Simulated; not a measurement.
# Data sheet: BaZrO3 (DFT)

BaZrO₃ (cubic perovskite, Pm-3m), a = b = c = 4.147 Å, α = β = γ = 90.00°.

Space group Pm-3m (No. 221), cubic perovskite; conventional cell a = 4.1474 Å, b = 4.1474 Å, c = 4.1474 Å, α = 90.00°, β = 90.00°, γ = 90.00°.

Method: LDA in a plane-wave PAW code. The cell and atoms are relaxed at this level. Other levels are named where they apply.

Cell and energy:

| Quantity | Result |
|---|---|
| Volume per atom | 14.27 Å³ |
| Density | 6.44 g/cm³ |
| Formation energy from the elements (no fitted shifts) | -3.48 eV/atom |

Electronic structure:

| Quantity | Value |
|---|---|
| Band gap | 3.20 eV (indirect) |
| Valence-band maximum | at R |
| Conduction-band minimum | at Γ |
| Smallest direct gap on the standard path | 3.35 eV |
| Electron effective mass, band 1 of 3 at the edge | 2.6 along [100], 0.67 along [110], 0.54 along [111] (mₑ) |
| Electron effective mass, band 2 of 3 at the edge | 0.33 along [100], 0.53 along [110], 0.44 along [111] (mₑ) |
| Electron effective mass, band 3 of 3 at the edge | 0.33 along [100], 0.33 along [110], 0.44 along [111] (mₑ) |

Mechanics:

| Item | Result |
|---|---|
| Bulk modulus (Birch–Murnaghan fit) | 175 GPa |
| Pressure derivative B′ | 4.4 |
| Elastic constants (relaxed ions, GPa) | C11 = 351, C12 = 87.4, C44 = 87.9 |
| Mechanical stability | stable (all eigenvalues of C positive) |
| Hill bulk and shear moduli | 175 and 103 GPa |
| Young's modulus | 259 GPa |
| Poisson's ratio | 0.25 |
| Debye temperature from the elastic constants | 547 K |

Dielectric response:

| Item | Result |
|---|---|
| Electronic dielectric constant ε∞ (DFPT) | 4.91 |
| Static dielectric constant ε0 (ions relaxed, cell fixed) | 71.0 |
| Born charges (a third of the trace) | O -2.95, Ba +2.75, Zr +6.10 e |

Phonons:

| Property | Value |
|---|---|
| Highest zone-centre frequency (without LO–TO term) | 65.3 meV |
| Zone-centre stability | no imaginary mode at Γ |
| Dynamical stability on the path | unstable, down to 75i cm⁻¹ |

Measured values beside these (the calculation is for a static lattice, so differences also hold thermal and zero-point effects unless the basis says static lattice):

| quantity | measured | LDA | basis and source |
|---|---|---|---|
| gap (eV) | 5.30 | 3.20 (no spin–orbit coupling) | optical gap; temperature not stated; as given in Woong-Jhae Lee, Hyung Joon Kim, Jeonghun Kang et al., Annual Review of Materials Research (2017), arXiv:1707.09778 |
| a (Å) | 4.191 | 4.147 | temperature not stated; as given in arXiv:1010.1170 |
| B₀ (GPa) | 189 | 175 | temperature not stated; as given in M. Sepliarsky, R. Machado, S. Tinte et al., Physical review. B. (2023), arXiv:2212.03924 |
| ε0 | 47.0 | 71.0 | 0 K or low temperature; 0 K; as given in arXiv:cond-mat/0603674 |
| ΔH_f (eV/atom) | -3.69 | -3.48 | room temperature; 298 K; as given in arXiv:1811.08952 |

Symmetry was held in the LDA relaxation. No spin polarisation was allowed. The references are the lowest solids computed at this level, not always the standard phases (solids in place of the gases). Scalar-relativistic: spin–orbit coupling is off unless named, which matters more the heavier the elements.

Potentials: the later of the program's two PAW sets.
